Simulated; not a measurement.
## YPt₃: computed property card

YPt$_{3}$:
```
CELL_PARAMETERS angstrom
      4.06192     0.00000     0.00000
      0.00000     4.06192     0.00000
      0.00000     0.00000     4.06192
ATOMIC_POSITIONS crystal
  Pt 0.00000 0.50000 0.50000
  Pt 0.50000 0.00000 0.50000
  Pt 0.50000 0.50000 0.00000
  Y  0.00000 0.00000 0.00000
```

Space group Pm-3m (No. 221), Cu3Au type; conventional cell a = b = c = 4.0619 Å, α = β = γ = 90.00°.

Method: DFT-PBEsol with PAW potentials. The cell and atoms are relaxed at this level. Other levels are named where they apply.

**Cell and energy**

- Volume per atom = 16.75 Å³
- Density = 16.70 g/cm³
- Formation energy from the elements (no fitted shifts) = -0.99 eV/atom

**Electronic structure**

- Electronic character = metallic (no gap)
- Density of states at the Fermi level = 0.79 states/eV per atom (mean over ±0.08 eV)
- Gap with spin–orbit coupling = none (metallic)

**Mechanics**

- Bulk modulus (Birch–Murnaghan fit): 196 GPa
- Pressure derivative B′: 5.1
- Elastic constants (relaxed ions, GPa): C11 = 282, C12 = 154, C44 = 105
- Mechanical stability: stable (all eigenvalues of C positive)
- Hill bulk and shear moduli: 197 and 86.4 GPa
- Young's modulus: 226 GPa
- Poisson's ratio: 0.31
- Debye temperature from the elastic constants: 296 K

**Phonons**

- Highest zone-centre frequency: 6.10 THz
- Zone-centre stability: no imaginary mode at Γ

Measured values beside these (the calculation is for a static lattice, so differences also hold thermal and zero-point effects unless the basis says static lattice):

| quantity | measured | PBEsol | basis and source |
|---|---|---|---|
| ΔH_f (eV/atom) | -0.90 | -0.99 | room temperature; 298 K; as given in Amanda Wang, Ryan Kingsbury, Matthew McDermott et al., Scientific Reports (2021), doi:10.1038/s41598-021-94550-5 |

The workflow started from an entry of the Crystallography Open Database (COD). Whether it is the stable phase at ambient conditions was not checked. Symmetry was held in the PBEsol relaxation. No spin polarisation was allowed. As this level gives no gap, shear constants depend on the k-mesh and smearing (Fermi–Dirac, 0.1 eV here). As this level gives no gap, phonon frequencies hold no LO–TO term and depend on the k-mesh and smearing (Fermi–Dirac, 0.1 eV here). The references are the lowest solids computed at this level, not always the standard phases. Spin–orbit coupling is left out wherever it is not named.

Potentials: the later of the program's two PAW sets.
